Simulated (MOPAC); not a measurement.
# C5H12S (1-pentanethiol): PM6-D3

What is the adiabatic ionisation energy of C5H12S (1-pentanethiol) at PM6-D3? 

Program for the calculation: MOPAC 23.2.5.

8 further runs of the same task are left out: 8 set aside as unsound or not needed.

**Measured values to compare with.**

From CRC Handbook of Chemistry and Physics, for the gas at 298.15 K: heat of formation -26.3 kcal/mol.

How close the calculation comes is told below.

## (1) Starting point

C5H12S has 18 atoms, charge 0, and is taken as a singlet. As SMILES, `CCCCCS`. All atoms were displaced at random from a relaxed shape. The run starts from this shape.

Some bond lengths: C1–C2 1.523 Å, C2–C3 1.525 Å, C3–C4 1.557 Å, C4–C5 1.502 Å, C5–S6 1.835 Å, C1–H7 1.095 Å, C1–H8 1.088 Å, C1–H9 1.075 Å, C2–H10 1.095 Å, C2–H11 1.086 Å, C3–H12 1.084 Å, C3–H13 1.079 Å, C4–H14 1.094 Å, C4–H15 1.097 Å, C5–H16 1.076 Å, C5–H17 1.076 Å. Some angles: C1–C2–C3 111.0°, C2–C3–C4 112.5°, C3–C4–C5 114.3°, C4–C5–S6 112.3°, C1–C2–H10 109.8°, C1–C2–H11 107.5°, C3–C2–H10 109.1°, C3–C2–H11 109.4°, C2–C1–H7 109.0°, C2–C1–H8 111.6°.

## (2) A structure relaxation at PM6-D3

Input file c5h12s.mop:

```
PM6-D3 EF SINGLET CYCLES=300 DISP PRECISE GRADIENTS GNORM=0.05 AUX(PRECISION=6) T=10M THREADS=1
1-pentanethiol, PM6-D3
CCCCCS
C     -1.018985     2.388651     0.045090
C     -0.965562     0.874267     0.202586
C      0.469732     0.392847     0.384047
C      0.555252    -1.137958     0.657332
C      0.221778    -1.997612    -0.527959
S      1.366172    -1.717335    -1.934261
H     -0.597591     2.854798     0.941507
H     -0.428509     2.724870    -0.804477
H     -2.037023     2.714091    -0.074838
H     -1.558410     0.570499     1.072057
H     -1.379963     0.437794    -0.700829
H      1.055492     0.614997    -0.500848
H      0.914823     0.906558     1.222665
H      1.567102    -1.367859     1.004064
H     -0.138566    -1.367267     1.474878
H      0.260110    -3.042942    -0.276164
H     -0.746958    -1.764821    -0.933751
H      2.482581    -2.073187    -1.271906
```

Command:

```bash
$ mopac c5h12s.mop
```

c5h12s.out:

```text
MOPAC v23.2.5
PM6-D3 CALCULATION RESULTS
[...]
 *  GNORM      - EXIT WHEN GRADIENT NORM DROPS BELOW 0.050
[...]
           Empirical Formula: C5 H12 S  =    18 atoms
      MOLECULAR POINT GROUP   :   C1
[...]
 CYCLE:     1 TIME:   0.004 TIME LEFT: 10.00M  GRAD.:    62.892 HEAT: -26.15841
[...]
 CYCLE:    85 TIME:   0.004 TIME LEFT: 10.00M  GRAD.:     0.043 HEAT: -29.23235
[...]
     SCF FIELD WAS ACHIEVED
[...]
                              SUM =        -29.23235 KCAL/MOL = FINAL HEAT OF FORMATION
          TOTAL ENERGY            =       -950.83294 EV
          ELECTRONIC ENERGY       =      -4357.41396 EV
          CORE-CORE REPULSION     =       3406.58102 EV
          COSMO AREA              =        157.66 SQUARE ANGSTROMS
          COSMO VOLUME            =        152.15 CUBIC ANGSTROMS
          GRADIENT NORM           =          0.04347          =       0.01025 PER ATOM
          IONIZATION POTENTIAL    =          8.879113 EV
          HOMO LUMO ENERGIES (EV) =         -8.879  0.619
          NO. OF FILLED LEVELS    =         19
          MOLECULAR WEIGHT        =        104.2098         POINT GROUP:  C1
[...]
                             CARTESIAN COORDINATES
   1    C       -1.050956371     2.395698571     0.059283027
   2    C       -0.983283594     0.886230221     0.279463783
   3    C        0.468191831     0.397887899     0.382936876
   4    C        0.561065196    -1.115497291     0.620307419
   5    C        0.202872723    -1.946450382    -0.602894948
   6    S        1.459842751    -1.803263976    -1.916027909
   7    H       -0.584114013     2.945392957     0.884374395
   8    H       -0.535641315     2.689891456    -0.862888452
   9    H       -2.088309511     2.739069425    -0.020379525
  10    H       -1.540198225     0.615510043     1.197240256
  11    H       -1.495836856     0.364914693    -0.553062433
  12    H        1.021944331     0.674108247    -0.537460677
  13    H        0.980836545     0.929184390     1.208127284
[...]
              NET ATOMIC CHARGES AND DIPOLE CONTRIBUTIONS
  ATOM NO.   TYPE          CHARGE      No. of ELECS.   s-Pop       p-Pop       d-Pop
    1          C          -0.465433        4.4654     1.08247     3.38296
    2          C          -0.217370        4.2174     1.08074     3.13663
    3          C          -0.264219        4.2642     1.08834     3.17588
    4          C          -0.254964        4.2550     1.08581     3.16915
    5          C          -0.278892        4.2789     1.10713     3.17177
    6          S          -0.259774        6.2598     1.92328     4.20631     0.13018
    7          H           0.146338        0.8537     0.85366
    8          H           0.149724        0.8503     0.85028
    9          H           0.144621        0.8554     0.85538
   10          H           0.123120        0.8769     0.87688
   11          H           0.125919        0.8741     0.87408
   12          H           0.151838        0.8482     0.84816
[...]
 DIPOLE           X         Y         Z       TOTAL
 POINT-CHG.    -0.107    -0.196     1.666     1.681
 HYBRID        -0.246     0.074     0.203     0.327
 SUM           -0.354    -0.122     1.869     1.906
[...]
 * JOB ENDED NORMALLY *
[...]
```

Wall time 0.32 s (1 thread of Intel Xeon 6975P-C (Granite Rapids), shared host).

The path in brief:

```
step  energy from the first frame kept (eV)  largest force (eV/Å)
   0                                 0.0000                1.0976
   4                                -0.1108                0.4432
   8                                -0.1256                0.1155
  12                                -0.1274                0.0586
  16                                -0.1282                0.0650
  20                                -0.1298                0.0368
  24                                -0.1311                0.0299
  28                                -0.1316                0.0124
  32                                -0.1318                0.0092
  36                                -0.1319                0.0067
  40                                -0.1321                0.0236
  44                                -0.1324                0.0147
  48                                -0.1326                0.0230
  52                                -0.1329                0.0110
  56                                -0.1331                0.0044
  60                                -0.1331                0.0050
  64                                -0.1331                0.0062
  68                                -0.1332                0.0073
  72                                -0.1333                0.0011
  76                                -0.1333                0.0017
  80                                -0.1333                0.0055
  84                                -0.1333                0.0008
```

After the run. Some bond lengths: C1–C2 1.527 Å, C2–C3 1.535 Å, C3–C4 1.535 Å, C4–C5 1.522 Å, C5–S6 1.823 Å, C1–H7 1.096 Å, C1–H8 1.097 Å, C1–H9 1.096 Å, C2–H10 1.107 Å, C2–H11 1.108 Å, C3–H12 1.109 Å, C3–H13 1.107 Å, C4–H14 1.109 Å, C4–H15 1.111 Å, C5–H16 1.106 Å, C5–H17 1.110 Å. Some angles: C1–C2–C3 111.5°, C2–C3–C4 112.4°, C3–C4–C5 113.6°, C4–C5–S6 111.9°, C1–C2–H10 109.8°, C1–C2–H11 109.7°, C3–C2–H10 110.0°, C3–C2–H11 109.8°, C2–C1–H7 111.6°, C2–C1–H8 111.4°.

## (3) The doublet cation: a structure relaxation at PM6-D3

Input file calc.mop:

```
PM6-D3 UHF DISP CYCLES=300 CHARGE=1 GNORM=0.05 DOUBLET AUX(PRECISION=6) T=10M THREADS=1
optimise of C5H12S

C -1.050956 1 2.395699 1 0.059283 1
C -0.983284 1 0.886230 1 0.279464 1
C 0.468192 1 0.397888 1 0.382937 1
C 0.561065 1 -1.115497 1 0.620307 1
C 0.202873 1 -1.946450 1 -0.602895 1
S 1.459843 1 -1.803264 1 -1.916028 1
H -0.584114 1 2.945393 1 0.884374 1
H -0.535641 1 2.689891 1 -0.862888 1
H -2.088310 1 2.739069 1 -0.020380 1
H -1.540198 1 0.615510 1 1.197240 1
H -1.495837 1 0.364915 1 -0.553062 1
H 1.021944 1 0.674108 1 -0.537461 1
H 0.980837 1 0.929184 1 1.208127 1
H 1.580640 1 -1.367902 1 0.975217 1
H -0.112142 1 -1.398690 1 1.457949 1
H 0.066467 1 -3.010883 1 -0.336995 1
H -0.751944 1 -1.605207 1 -1.053709 1
H 2.545147 1 -2.220403 1 -1.232942 1
```

Command:

```bash
$ mopac calc.mop
```

calc.out, cut to the lines that bear on the results:

```text
MOPAC v23.2.5
PM6-D3 CALCULATION RESULTS
[...]
 *  GNORM      - EXIT WHEN GRADIENT NORM DROPS BELOW 0.050
[...]
           Empirical Formula: C5 H12 S  =    18 atoms
      MOLECULAR POINT GROUP   :   C1
[...]
 CYCLE:     1 TIME:   0.012 TIME LEFT: 10.00M  GRAD.:    48.020 HEAT:  167.5840
[...]
 CYCLE:   126 TIME:   0.004 TIME LEFT:  9.99M  GRAD.:     0.043 HEAT:  164.8247
[...]
     SCF FIELD WAS ACHIEVED
[...]
                              SUM =        164.82472 KCAL/MOL = FINAL HEAT OF FORMATION
          TOTAL ENERGY            =       -942.40824 EV
          ELECTRONIC ENERGY       =      -4388.36746 EV
          CORE-CORE REPULSION     =       3445.95922 EV
          COSMO AREA              =        154.40 SQUARE ANGSTROMS
          COSMO VOLUME            =        151.27 CUBIC ANGSTROMS
          GRADIENT NORM           =          0.04293          =       0.01012 PER ATOM
          IONIZATION POTENTIAL    =         14.857067 EV
          ALPHA SOMO LUMO (EV)    =        -14.858 -5.741
          BETA  SOMO LUMO (EV)    =        -14.857 -7.851
          NO. OF ALPHA ELECTRONS  =         19
          NO. OF BETA  ELECTRONS  =         18
          MOLECULAR WEIGHT        =        104.2098         POINT GROUP:  C1
[...]
                             CARTESIAN COORDINATES
[...]
              NET ATOMIC CHARGES AND DIPOLE CONTRIBUTIONS
  ATOM NO.   TYPE          CHARGE      No. of ELECS.   s-Pop       p-Pop       d-Pop
    1          C          -0.469300        4.4693     1.08239     3.38691
    2          C          -0.214174        4.2142     1.08036     3.13381
    3          C          -0.297309        4.2973     1.09167     3.20564
    4          C          -0.234496        4.2345     1.08959     3.14491
    5          C          -0.525719        4.5257     1.12523     3.40049
    6          S           0.700589        5.2994     1.87358     3.22789     0.19795
    7          H           0.164259        0.8357     0.83574
    8          H           0.151871        0.8481     0.84813
    9          H           0.166790        0.8332     0.83321
   10          H           0.144624        0.8554     0.85538
   11          H           0.111245        0.8888     0.88875
   12          H           0.127995        0.8720     0.87201
[...]
                    (S**2)  =    0.760578
[...]
 * JOB ENDED NORMALLY *
[...]
```

It took 0.66 s on 1 thread of Intel Xeon 6975P-C (Granite Rapids), shared host.

Step by step:

```
step  energy from the first frame kept (eV)  largest force (eV/Å)
   0                                 0.0000                1.3994
   6                                -0.0876                0.1522
  12                                -0.0912                0.0843
  18                                -0.0942                0.0771
  24                                -0.1037                0.0909
  30                                -0.1084                0.0411
  36                                -0.1121                0.0335
  42                                -0.1153                0.0442
  48                                -0.1169                0.0256
  54                                -0.1180                0.0152
  60                                -0.1181                0.0129
  66                                -0.1185                0.0833
  72                                -0.1189                0.0203
  78                                -0.1192                0.0116
  84                                -0.1195                0.0179
  90                                -0.1196                0.0047
  96                                -0.1196                0.0080
 102                                -0.1196                0.0064
 108                                -0.1196                0.0164
 114                                -0.1196                0.0029
 120                                -0.1197                0.0034
 125                                -0.1197                0.0011
```

After the run. Some bond lengths: C1–C2 1.525 Å, C2–C3 1.535 Å, C3–C4 1.530 Å, C4–C5 1.532 Å, C5–S6 1.732 Å, C1–H7 1.099 Å, C1–H8 1.096 Å, C1–H9 1.099 Å, C2–H10 1.111 Å, C2–H11 1.106 Å, C3–H12 1.105 Å, C3–H13 1.117 Å, C4–H14 1.110 Å, C4–H15 1.119 Å, C5–H16 1.128 Å, C5–H17 1.130 Å. Some angles: C1–C2–C3 111.2°, C2–C3–C4 113.4°, C3–C4–C5 114.0°, C4–C5–S6 113.3°, C1–C2–H10 109.3°, C1–C2–H11 109.5°, C3–C2–H10 109.8°, C3–C2–H11 111.1°, C2–C1–H7 112.0°, C2–C1–H8 112.6°.

## (4) Summary of results

At PM6-D3:

```
                                                               quantity           value
                                 run 1, PM6-D3: total energy at the end    -34.94247 Eh
                                           run 1, PM6-D3: dipole moment          1.91 D
                                             run 1, PM6-D3: HOMO energy        -8.88 eV
                                             run 1, PM6-D3: LUMO energy         0.62 eV
                                           run 1, PM6-D3: HOMO–LUMO gap         9.50 eV
                                       run 1, PM6-D3: dispersion energy   -18.64 kJ/mol
                                       run 1, PM6-D3: heat of formation  -29.2 kcal/mol
                                doublet cation: total energy at the end    -34.63286 Eh
                             doublet cation: HOMO energy (over α and β)       -14.86 eV
                             doublet cation: LUMO energy (over α and β)        -7.85 eV
                                      doublet cation: dispersion energy   -19.57 kJ/mol
                                      doublet cation: heat of formation  164.8 kcal/mol
                                                   doublet cation: ⟨S²⟩           0.761
adiabatic ionisation energy (to the doublet cation, no zero-point term)        8.415 eV
```

The adiabatic ionisation energy (to the doublet cation, no zero-point term) is 8.42 eV (194 kcal/mol). The optimisation (run 1, PM6-D3) took 84 steps and changed the energy by -0.133 eV. The measured heat of formation at 298 K is -26.3 kcal/mol (CRC Handbook of Chemistry and Physics); the method is off by -2.9 kcal/mol. The optimisation (doublet cation) took 125 steps and changed the energy by -0.120 eV.
